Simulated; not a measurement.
## HfS2: computed property card

HfS₂:
```yaml
crystal:
  lattice:
    - [3.65182, 0.00000, 0.00000]
    - [-1.82591, 3.16257, 0.00000]
    - [0.00000, 0.00000, 6.86301]
  atoms:
    - { symbol: Hf, position: [0.00000, 0.00000, 0.00000] }
    - { symbol: S, position: [0.33333, 0.66667, 0.21077] }
    - { symbol: S, position: [0.66667, 0.33333, 0.78923] }
```

Space group P-3m1 (No. 164), CdI2 type; conventional cell a = b = 3.652 Å, c = 6.863 Å, α = β = 90.00°, γ = 120.00°.

Method: the unnamed program at the PBE level (PAW). Structure relaxed to zero pressure with the same functional. Other levels are named where they apply.

**Cell and energy**

```yaml
volume_per_atom: 26.42 Å³
density: 5.08 g/cm³
Formation energy from the elements (no fitted shifts): -1577 meV/atom
```

**Electronic structure**

```yaml
band_gap: 1.25 eV (indirect)
valence_band_maximum: at Γ
conduction_band_minimum: at L (3 equivalent valleys)
smallest_direct_gap_on_the_standard_path: 2.07 eV
electron_effective_mass: 0.24, 1.9, 4.0 mₑ (principal values)
Hole effective mass, band 1 of 2 at the edge: 0.46 along x, 19 along z (mₑ)
Hole effective mass, band 2 of 2 at the edge: 0.18 along x, 19 along z (mₑ)
```

Measured values beside these (the calculation is for a static lattice, so differences also hold thermal and zero-point effects unless the basis says static lattice):

```tsv
quantity	measured	PBE	basis and source
gap (eV)	1.80	1.25 (no spin–orbit coupling)	fundamental, indirect; temperature not stated; as given in Miłosz Rybak, Tomasz Woźniak, Magdalena Birowska et al., Nanomaterials (2022), arXiv:2210.12074
a (Å)	3.635	3.652	temperature not stated; as given in Torbjörn Björkman, The Journal of Chemical Physics (2014), arXiv:1406.2436
c (Å)	5.830	6.863 (so far off that another phase or state, or a fault of the measured value, is possible)	temperature not stated; as given in Torbjörn Björkman, The Journal of Chemical Physics (2014), arXiv:1406.2436
```

Symmetry was held in the PBE relaxation. No spin polarisation was allowed. The volume lies over 15 % above that of the usual cell of this phase: another minimum, or an error of the functional. A crystal of weakly bound layers computed without a dispersion correction: the cell and the soft elastic constants depend strongly on that. The references are the lowest solids computed at this level, not always the standard phases. Spin–orbit coupling is left out wherever it is not named.

Potentials: the later of the program's two PAW sets.
